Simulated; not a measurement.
Molecule: carbon monosulfide, CS (charge 0, singlet). SMILES: [C-]#[S+]
Structure (B3LYP-D3(BJ)/def2-TZVP minimum search):
```xyz
2

C      0.0000     0.0000    -1.1142
S      0.0000     0.0000     0.4178
```

Wanted: enthalpy of formation at 298 K, in kcal/mol. Set-up: no spin-orbit coupling; non-relativistic; open shells spin-unrestricted. First-principles rows: single points at B3LYP-D3(BJ) geometries, with unscaled harmonic terms from B3LYP/6-31G* at its own minima, enthalpies of formation by atomisation with measured atoms.

| species | coefficient | E at HF/3-21G, Eh | E at PBE/def2-TZVPD, Eh | H(298 K) - E, kcal/mol |
|---|---|---|---|---|
| [C-]#[S+] | +1 | -433.12189 | -436.02136 | 3.92 |
| C atom | -1 | -37.48107 | -37.79605 | - |
| S atom | -1 | -395.55134 | -397.93910 | - |

The atoms take no thermal term, since their enthalpies of formation at 0 K are used: the result is the sum of coefficient times E, plus the molecule's thermal term, plus number times (enthalpy of formation minus H(298) - H(0)) over the atoms. Measured values of the atoms (G2/97 table in ASE), kcal/mol:

```json
[
 {"atom": "C", "number": "1", "enthalpy of formation of the gas at 0 K": "169.98", "H(298) - H(0) of the element's standard state": "0.25"},
 {"atom": "S", "number": "1", "enthalpy of formation of the gas at 0 K": "65.66", "H(298) - H(0) of the element's standard state": "1.05"}
]
```

Measured values: G2/97 table in ASE (Curtiss et al.); they hold spin-orbit and core effects, anharmonicity.  Value to compare with, the measured value: 66.9 kcal/mol. 1 Eh = 627.5095 kcal/mol.

Problem. Compute it at each level from the table, and compare with the measured value.

Solution. 
- HF/3-21G: the sum of coefficient times E is -0.08948 Eh, or -56.15 kcal/mol; the thermal terms add 3.92; the atoms' measured terms add 234.34. Result: 182.1 kcal/mol. Its error against the measured value is 115.2 kcal/mol.
- PBE/def2-TZVPD: the sum of coefficient times E is -0.28621 Eh, or -179.60 kcal/mol; the thermal terms add 3.92; the atoms' measured terms add 234.34. Result: 58.7 kcal/mol. Its error against the measured value is -8.2 kcal/mol.
